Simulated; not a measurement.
# BSiN (triplet): correlated methods under varied settings

What do other methods and options give for BSiN (triplet) at this geometry, and how long do they take?

Program: an electronic-structure code, Gaussian basis. Level of theory: the settings change from run to run. These are calculated values, not measurements.

31 further runs of the same task are left out: 6 for a known fault of the program, 11 that didn't finish, 14 set aside as unsound or not needed. Runs told in other sessions of the task aren't counted.

## (1) What is computed

The geometry is a PBE0/def2-TZVP stationary point (not a proven minimum).

3 atoms, charge 0, spin multiplicity 3.

Atoms are counted from 1 here; the program's logs count them from 0.

Bond lengths: B1–N2 1.274 Å, N2–Si3 1.674 Å. Angles: B1–N2–Si3 180.0°.

## (2) CCSDT on ROHF/6-31G

in.yaml reads:

```yaml
crystal:
  periodic: [false, false, false]
  atoms:
    - {symbol: B, position_ang: [0.000000, 0.000000, -1.407767]}
    - {symbol: N, position_ang: [0.000000, 0.000000, -0.133267]}
    - {symbol: Si, position_ang: [0.000000, 0.000000, 1.541033]}
basis:
  gaussian: {orbitals: 6-31G}
magnetization: {spin_polarized: false, initial_magnetization: 2}
correlation: {method: ccsdt, electrons: outside_noble_gas}
scf: {lower_state_search: off}
```

On the command line:

```sh
$ dft run in.yaml --threads 1 --pin off --events-out ev --progress --plain --max-ram 2393MiB
```

Standard output, shortened:

```text
Functional definition: HF
  name "HF"
  cite "Fock, Z. Phys. 61, 126 (1930) doi:10.1007/BF01340294"
  parent pbe
[...]
667 factors; integrals over basis functions are off by at most 7.4e-8 eV
[...]
mean field -10011.37883416 eV, -367.9113861991 hartree, gradient 2.3e-6 eV, S^2 2.000000; 0 other end points of the search recorded, 0 dependent functions left out
7 core orbitals not correlated: weight in the atoms' cores, before any rotation towards them, 1.000 or more for the frozen orbitals, at most 0.000 for the correlated occupied ones
reference -10011.37883416 eV, -367.9113861991 hartree; 7, 5 occupied and 17, 19 virtual orbitals, 667 factors
second order -4.85247465 eV of doubles, -0.07048053 eV of singles
cycle   1  -4.93081384 eV  change   -4.1e-3 eV  update   1.2e-1
[...]
cycle  19  -5.62410602 eV  change   -4.9e-8 eV  update   9.1e-7
Total energy: -10017.00294018 eV, -368.1180682831 hartree
Checks for a lower state left out: stability, starts, cluster_reference, orbital_swaps, neighbouring_geometries, increment
```

Wall time 3.6 s (1 thread of Intel Xeon Platinum 8259CL at 2.50GHz, shared host).

From the report: correlation -5.6241 eV; T1 0.038; largest double amplitude 0.09.

## (3) CCSD(T) on UHF/cc-pVDZ

in.yaml reads:

```yaml
crystal:
  periodic: [false, false, false]
  atoms:
    - {symbol: B, position_ang: [0.000000, 0.000000, -1.407767]}
    - {symbol: N, position_ang: [0.000000, 0.000000, -0.133267]}
    - {symbol: Si, position_ang: [0.000000, 0.000000, 1.541033]}
basis:
  gaussian: {orbitals: cc-pVDZ}
magnetization: {spin_polarized: true, initial_magnetization: 2}
correlation: {method: ccsd_t, electrons: all}
scf: {omitted_lower_state_checks: [cluster_reference]}
```

The command is unchanged.

Standard output, shortened:

```text
Functional definition: HF
  name "HF"
  cite "Fock, Z. Phys. 61, 126 (1930) doi:10.1007/BF01340294"
  parent pbe
[...]
454 factors; integrals over basis functions are off by at most 1.2e-3 eV
[...]
mean field -10013.49245227 eV, -367.9890602321 hartree, gradient 4.3e-6 eV, S^2 2.139886; 8 other end points of the search recorded, 0 dependent functions left out
reference -10013.49245227 eV, -367.9890602321 hartree; 14, 12 occupied and 32, 34 virtual orbitals, 454 factors
second order -7.42080752 eV of doubles, -0.00000000 eV of singles
cycle   1  -7.61510458 eV  change   -1.9e-1 eV  update   1.0e-1
[...]
cycle  12  -8.11836053 eV  change    1.5e-5 eV  update   2.2e-5
perturbative correction -0.35242629 eV, -0.0129514273 hartree
Total energy: -10021.96323909 eV, -368.3003559059 hartree
Checks for a lower state left out: cluster_reference
```

Wall time 6 s (1 thread of Intel Xeon Platinum 8259CL at 2.50GHz, shared host).

From the report: ⟨S²⟩ of the determinant 2.140 (pure triplet: 2.00); correlation -8.4708 eV; T1 0.022; largest double amplitude 0.08.

## (4) MP2 on ROHF/def2-SVP

in.yaml reads:

```yaml
crystal:
  periodic: [false, false, false]
  atoms:
    - {symbol: B, position_ang: [0.000000, 0.000000, -1.407767]}
    - {symbol: N, position_ang: [0.000000, 0.000000, -0.133267]}
    - {symbol: Si, position_ang: [0.000000, 0.000000, 1.541033]}
basis:
  gaussian: {orbitals: def2-SVP, point_charges: [{charge: 1.00, position_ang: [4.819, 0.043, 0.728]}]}
magnetization: {spin_polarized: false, initial_magnetization: 2}
hamiltonian: {pseudopotentials: {relativity: scalar}}
correlation: {method: mp2, electrons: outside_noble_gas}
output: {forces: true}
```

Same command.

Standard output, shortened:

```text
Functional definition: HF
  name "HF"
  cite "Fock, Z. Phys. 61, 126 (1930) doi:10.1007/BF01340294"
  parent pbe
[...]
452 factors; integrals over basis functions are off by at most 1.2e-3 eV
[...]
mean field -10024.77694506 eV, -368.4037576929 hartree, gradient 2.3e-6 eV, S^2 2.000000; 5 other end points of the search recorded, 0 dependent functions left out
[...]
7 core orbitals not correlated: weight in the atoms' cores, before any rotation towards them, 1.000 or more for the frozen orbitals, at most 0.000 for the correlated occupied ones
reference -10024.77694506 eV, -368.4037576929 hartree; 7, 5 occupied and 32, 34 virtual orbitals, 452 factors
second order -7.37429677 eV of doubles, -0.10156772 eV of singles
[...]
Total energy: -10032.25280955 eV, -368.6784906459 hartree
Relativity: scalar
Atom 0 at     0.000000     0.000000    -1.407767 Å, force    -0.107019    -0.000955    -0.954263 eV/Å
Atom 1 at     0.000000     0.000000    -0.133267 Å, force     0.149630     0.001335    -0.158141 eV/Å
Atom 2 at     0.000000     0.000000     1.541033 Å, force     0.049986     0.000446     1.083283 eV/Å
Dipole moment:    -0.184355    -0.001645    -0.216798 e Å
```

It took 3.7 s on 1 thread of Intel Xeon Platinum 8259CL at 2.50GHz, shared host.

## (5) HF (ROHF)/def2-mTZVP

in.yaml reads:

```yaml
crystal:
  periodic: [false, false, false]
  atoms:
    - {symbol: B, position_ang: [0.000000, 0.000000, -1.407767]}
    - {symbol: N, position_ang: [0.000000, 0.000000, -0.133267]}
    - {symbol: Si, position_ang: [0.000000, 0.000000, 1.541033]}
basis:
  gaussian: {orbitals: def2-mTZVP}
magnetization: {spin_polarized: false, initial_magnetization: 2}
hamiltonian: {xc: hf}
output: {orbitals: {seedname: orbitals}}
```

Same command.

Standard output:

```text
Functional definition: HF
  name "HF"
  cite "Fock, Z. Phys. 61, 126 (1930) doi:10.1007/BF01340294"
  parent pbe
  exchange = exact_x
  correlation = 0
511 factors; integrals over basis functions are off by at most 1.2e-3 eV
mean field evaluation 1: about -10009.3306 eV, gradient 3.8e1 eV
mean field evaluation 2: about -10009.3336 eV, gradient 3.8e1 eV
mean field evaluation 4: about -10013.6415 eV, gradient 5.4e0 eV
mean field evaluation 8: about -10013.8577 eV, gradient 5.5e-1 eV
mean field evaluation 16: about -10010.1783 eV, gradient 8.6e0 eV
mean field evaluation 32: about -10011.4366 eV, gradient 7.4e-1 eV
mean field evaluation 64: about -10012.7922 eV, gradient 9.0e0 eV
mean field -10013.85929586 eV, -368.0025414851 hartree, gradient 1.4e-5 eV, S^2 2.000000; 1 other end points of the search recorded, 0 dependent functions left out
reference -10013.85929586 eV, -368.0025414851 hartree; 14, 12 occupied and 46, 48 virtual orbitals, 511 factors
Total energy: -10013.85929586 eV, -368.0025414851 hartree
```

Run time: 1.4 s. Hardware: 1 thread of Intel Xeon Platinum 8259CL at 2.50GHz, shared host.

## (6) BCCD on UHF/cc-pVDZ

in.yaml reads:

```yaml
crystal:
  periodic: [false, false, false]
  atoms:
    - {symbol: B, position_ang: [0.000000, 0.000000, -1.407767]}
    - {symbol: N, position_ang: [0.000000, 0.000000, -0.133267]}
    - {symbol: Si, position_ang: [0.000000, 0.000000, 1.541033]}
basis:
  gaussian: {orbitals: cc-pVDZ}
magnetization: {spin_polarized: true, initial_magnetization: 2}
correlation: {method: bccd, electrons: outside_noble_gas}
output: {forces: true}
```

Launched as before.

Standard output, shortened:

```text
Functional definition: HF
  name "HF"
  cite "Fock, Z. Phys. 61, 126 (1930) doi:10.1007/BF01340294"
  parent pbe
[...]
454 factors; integrals over basis functions are off by at most 1.2e-3 eV
[...]
mean field -10013.49245227 eV, -367.9890602321 hartree, gradient 4.3e-6 eV, S^2 2.139886; 9 other end points of the search recorded, 0 dependent functions left out
determinant -10013.49245227 eV, -367.9890602321 hartree, with singles and doubles -10021.33755453 eV, -368.2773624225 hartree
determinant -10011.01948004 eV, -367.8981801787 hartree, with singles and doubles -10018.22438784 eV, -368.1629556566 hartree
determinant -10010.87339564 eV, -367.8928116760 hartree, with singles and doubles -10018.29996724 eV, -368.1657331483 hartree
determinant -10010.58453719 eV, -367.8821963239 hartree, with singles and doubles -10018.05998779 eV, -368.1569140662 hartree
7 core orbitals not correlated: weight in the atoms' cores, before any rotation towards them, 1.000 or more for the frozen orbitals, at most 0.000 for the correlated occupied ones
reference -10013.49245227 eV, -367.9890602321 hartree; 7, 5 occupied and 32, 34 virtual orbitals, 454 factors
second order -7.13221137 eV of doubles, -0.00000000 eV of singles
cycle   1  -7.80782968 eV  change    3.7e-2 eV  update   1.3e-2
[...]
cycle  15  -7.81485675 eV  change  -4.5e-10 eV  update   4.1e-7
[...]
Total energy: -10021.30730902 eV, -368.2762509204 hartree
Atom 0 at     0.000000     0.000000    -1.407767 Å, force     0.000000     0.000000    -0.934986 eV/Å
Atom 1 at     0.000000     0.000000    -0.133267 Å, force     0.000000    -0.000000    -0.532012 eV/Å
Atom 2 at     0.000000     0.000000     1.541033 Å, force    -0.000000     0.000000     1.466997 eV/Å
Dipole moment:     0.000000    -0.000000    -0.156320 e Å
```

Wall time 11 s (1 thread of Intel Xeon Platinum 8259CL at 2.50GHz, shared host).

From the report: ⟨S²⟩ of the determinant 2.140 (pure triplet: 2.00); correlation -7.8149 eV; largest double amplitude 0.08.

## (7) CCSD(T) on ROHF/def2-SVPD

in.yaml reads:

```yaml
crystal:
  periodic: [false, false, false]
  atoms:
    - {symbol: B, position_ang: [0.000000, 0.000000, -1.407767]}
    - {symbol: N, position_ang: [0.000000, 0.000000, -0.133267]}
    - {symbol: Si, position_ang: [0.000000, 0.000000, 1.541033]}
basis:
  gaussian: {orbitals: def2-SVPD}
magnetization: {spin_polarized: false, initial_magnetization: 2}
correlation: {method: ccsd_t, electrons: valence}
```

Launched as before.

Standard output, shortened:

```text
Functional definition: HF
  name "HF"
  cite "Fock, Z. Phys. 61, 126 (1930) doi:10.1007/BF01340294"
  parent pbe
[...]
623 factors; integrals over basis functions are off by at most 8.5e-4 eV
[...]
mean field -10008.97147612 eV, -367.8229174227 hartree, gradient 3.6e-6 eV, S^2 2.000000; 7 other end points of the search recorded, 0 dependent functions left out
[...]
determinant -10008.97147612 eV, -367.8229174227 hartree, with singles and doubles -10017.46046976 eV, -368.1348821852 hartree
determinant -10006.37967702 eV, -367.7276705628 hartree, with singles and doubles -10014.31338634 eV, -368.0192290025 hartree
determinant -10006.12168802 eV, -367.7181896417 hartree, with singles and doubles -10014.08145201 eV, -368.0107055731 hartree
determinant -10005.51093242 eV, -367.6957447875 hartree, with singles and doubles -10014.61238895 eV, -368.0302171458 hartree
determinant -10008.97147612 eV, -367.8229174227 hartree, with singles and doubles -10017.45377900 eV, -368.1346363043 hartree
determinant -10006.37967702 eV, -367.7276705628 hartree, with singles and doubles -10014.30502056 eV, -368.0189215660 hartree
determinant -10006.12168802 eV, -367.7181896417 hartree, with singles and doubles -10014.07451312 eV, -368.0104505738 hartree
7 core orbitals not correlated: weight in the atoms' cores, before any rotation towards them, 1.000 or more for the frozen orbitals, at most 0.000 for the correlated occupied ones
reference -10008.97147612 eV, -367.8229174227 hartree; 7, 5 occupied and 50, 52 virtual orbitals, 623 factors
second order -7.78811230 eV of doubles, -0.11028877 eV of singles
cycle   1  -8.48290154 eV  change   -6.0e-4 eV  update   2.5e-3
[...]
cycle   9  -8.48383283 eV  change    4.5e-6 eV  update   4.4e-6
perturbative correction -0.41749980 eV, -0.0153428347 hartree
Total energy: -10017.87280875 eV, -368.1500353635 hartree
```

Run time: 18 s. Hardware: 1 thread of Intel Xeon Platinum 8259CL at 2.50GHz, shared host.

From the report: correlation -8.9013 eV; T1 0.038; largest double amplitude 0.09.

## (8) MRCISD+Q(relaxed)(4,8)/6-31G

in.yaml: that of step 7 with these lines changed.

```diff
@@ -7,4 +7,5 @@
 basis:
-  gaussian: {orbitals: def2-SVPD}
+  gaussian: {orbitals: 6-31G}
 magnetization: {spin_polarized: false, initial_magnetization: 2}
-correlation: {method: ccsd_t, electrons: valence}
+correlation: {method: fic_mrcisd_q_relaxed, electrons: outside_noble_gas, active_space: {window: {electrons: 4, orbitals: 8}}}
+scf: {lower_state_search: full}
```

The command is unchanged.

Standard output, shortened:

```text
Functional definition: HF
  name "HF"
  cite "Fock, Z. Phys. 61, 126 (1930) doi:10.1007/BF01340294"
  parent pbe
[...]
398 factors; integrals over basis functions are off by at most 1.1e-4 eV
[...]
mean field -10011.37868188 eV, -367.9113806030 hartree, gradient 2.2e-6 eV, S^2 2.000000; 11 other end points of the search recorded, 0 dependent functions left out
reference -10011.37868188 eV, -367.9113806030 hartree; 14, 12 occupied and 17, 19 virtual orbitals, 398 factors
state -10012.29662781 eV, -367.9451144937 hartree
contracted CI cycle   1: correlation 0.00000000 eV, 0.0000000000 hartree, residual 1.65e1 eV
contracted CI cycle   2: correlation -3.87457328 eV, -0.1423879419 hartree, residual 3.78e0 eV
contracted CI cycle   3: correlation -4.17250458 eV, -0.1533367151 hartree, residual 1.43e0 eV
[...]
contracted CI cycle   5: correlation -4.40873091 eV, -0.1620178725 hartree, residual 2.24e-1 eV
contracted CI cycle   6: correlation -4.40995293 eV, -0.1620627809 hartree, residual 9.42e-2 eV
contracted CI cycle   7: correlation -4.41017612 eV, -0.1620709830 hartree, residual 4.27e-2 eV
contracted CI cycle   8: correlation -4.41022377 eV, -0.1620727343 hartree, residual 2.02e-2 eV
contracted CI cycle   9: correlation -4.41023456 eV, -0.1620731307 hartree, residual 1.02e-2 eV
contracted CI cycle  10: correlation -4.41023732 eV, -0.1620732323 hartree, residual 3.92e-3 eV
contracted CI cycle  11: correlation -4.41023771 eV, -0.1620732466 hartree, residual 1.45e-3 eV
contracted CI cycle  12: correlation -4.41023777 eV, -0.1620732485 hartree, residual 5.59e-4 eV
state -10012.01737038 eV, -367.9348519723 hartree; corrected -10016.84562861 eV, -368.1122871895 hartree
state -10012.29662781 eV, -367.9451144937 hartree; corrected -10016.92162904 eV, -368.1150801540 hartree
Total energy: -10016.92162904 eV, -368.1150801540 hartree
```

It took 16 s on 1 thread of Intel Xeon Platinum 8259CL at 2.50GHz, shared host; peak memory 0.25 GiB.

From the report: 390 determinants; active occupations 1.93, 1.00, 1.00, 0.07, 0.00, 0.00, 0.00, 0.00.

## (9) HF (UHF)/6-31G

in.yaml reads:

```yaml
crystal:
  periodic: [false, false, false]
  atoms:
    - {symbol: B, position_ang: [0.000000, 0.000000, -1.407767]}
    - {symbol: N, position_ang: [0.000000, 0.000000, -0.133267]}
    - {symbol: Si, position_ang: [0.000000, 0.000000, 1.541033]}
basis:
  gaussian: {orbitals: 6-31G, point_charges: [{charge: -0.50, position_ang: [3.593, 0.868, -0.871]}]}
magnetization: {spin_polarized: true, initial_magnetization: 2}
hamiltonian: {xc: hf, pseudopotentials: {relativity: none}}
accuracy: high
output: {orbitals: {seedname: orbitals}}
```

Same command.

Standard output, shortened:

```text
Functional definition: HF
  name "HF"
  cite "Fock, Z. Phys. 61, 126 (1930) doi:10.1007/BF01340294"
  parent pbe
[...]
695 factors; integrals over basis functions are off by at most 3.4e-9 eV
[...]
mean field -10011.75223355 eV, -367.9251083734 hartree, gradient 3.0e-8 eV, S^2 2.136006; 3 other end points of the search recorded, 0 dependent functions left out
reference -10011.75223355 eV, -367.9251083734 hartree; 14, 12 occupied and 17, 19 virtual orbitals, 695 factors
Total energy: -10011.75223355 eV, -367.9251083734 hartree
```

Wall time 1.2 s (1 thread of Intel Xeon Platinum 8259CL at 2.50GHz, shared host).

From the report: ⟨S²⟩ of the determinant 2.136 (pure triplet: 2.00).

## (10) CCSD on UHF/STO-3G

in.yaml reads:

```yaml
crystal:
  periodic: [false, false, false]
  atoms:
    - {symbol: B, position_ang: [0.000000, 0.000000, -1.407767]}
    - {symbol: N, position_ang: [0.000000, 0.000000, -0.133267]}
    - {symbol: Si, position_ang: [0.000000, 0.000000, 1.541033]}
basis:
  gaussian: {orbitals: STO-3G}
magnetization: {spin_polarized: true, initial_magnetization: 2}
correlation: {method: ccsd, electrons: valence}
accuracy: high
scf: {lower_state_search: off}
output: {forces: true}
```

Launched as before.

Standard output, shortened:

```text
Functional definition: HF
  name "HF"
  cite "Fock, Z. Phys. 61, 126 (1930) doi:10.1007/BF01340294"
  parent pbe
[...]
327 factors; integrals over basis functions are off by at most 2.9e-8 eV
[...]
mean field -9894.22171216 eV, -363.6059413775 hartree, gradient 1.4e-8 eV, S^2 2.250524; 0 other end points of the search recorded, 0 dependent functions left out
7 core orbitals not correlated: weight in the atoms' cores, before any rotation towards them, 1.000 or more for the frozen orbitals, at most 0.000 for the correlated occupied ones
reference -9894.22171216 eV, -363.6059413775 hartree; 7, 5 occupied and 5, 7 virtual orbitals, 327 factors
second order -2.96811064 eV of doubles, -0.00000000 eV of singles
cycle   1  -3.17156335 eV  change   -2.0e-1 eV  update   9.8e-2
[...]
cycle  28  -3.75392178 eV  change   -1.2e-9 eV  update  4.9e-10
[...]
Total energy: -9897.97563393 eV, -363.7438954582 hartree
Atom 0 at     0.000000     0.000000    -1.407767 Å, force    -0.000000    -0.000000     0.270161 eV/Å
Atom 1 at     0.000000     0.000000    -0.133267 Å, force     0.000000     0.000000    -1.459058 eV/Å
Atom 2 at     0.000000     0.000000     1.541033 Å, force    -0.000000    -0.000000     1.188897 eV/Å
Dipole moment:     0.000000    -0.000000     0.173191 e Å
Checks for a lower state left out: starts, cluster_reference, orbital_swaps, neighbouring_geometries, increment
```

Run time: 0.66 s. Hardware: 1 thread of Intel Xeon Platinum 8259CL at 2.50GHz, shared host.

From the report: ⟨S²⟩ of the determinant 2.251 (pure triplet: 2.00); correlation -3.7539 eV; T1 0.040; largest double amplitude 0.11.

## (11) The runs in one table

Where basis and cores are those of an earlier UCCSDT(Q)/cc-pVDZ run (-10021.7627 eV), and the records show the same count of frozen orbitals and kind of state, the miss against it is given; a blank cell means that this couldn't be shown.

```tsv
level	correlated	functions	energy (eV)	from UCCSDT(Q) (meV)	time
CCSDT on ROHF/6-31G	outside noble gas	31	-10017.0029		3.6 s
CCSD(T) on UHF/cc-pVDZ	all	46	-10021.9632		6 s
MP2 on ROHF/def2-SVP (beside a point charge, relativity set)	outside noble gas	46	-10032.2528		3.7 s
HF (ROHF)/def2-mTZVP		60	-10013.8593		1.4 s
BCCD on UHF/cc-pVDZ	outside noble gas	46	-10021.3073	455.4	11 s
CCSD(T) on ROHF/def2-SVPD	valence	64	-10017.8728		18 s
MRCISD+Q(relaxed)(4,8)/6-31G	outside noble gas	31	-10016.9216		16 s
HF (UHF)/6-31G (beside a point charge)		31	-10011.7522		1.2 s
CCSD on UHF/STO-3G	valence	19	-9897.9756		0.66 s
```

## (12) Summary of results

| quantity | value |
| --- | --- |
| runs | 9 |
| quickest | CCSD on UHF/STO-3G, 0.66 s |
| slowest | CCSD(T) on ROHF/def2-SVPD, 18 s |

What this shows: Total energies in different bases, with other cores or another treatment of relativity can't be set against each other. CCSD(T) on ROHF/def2-SVPD took 27 times as long as CCSD on UHF/STO-3G; the jobs differ in more than the method.
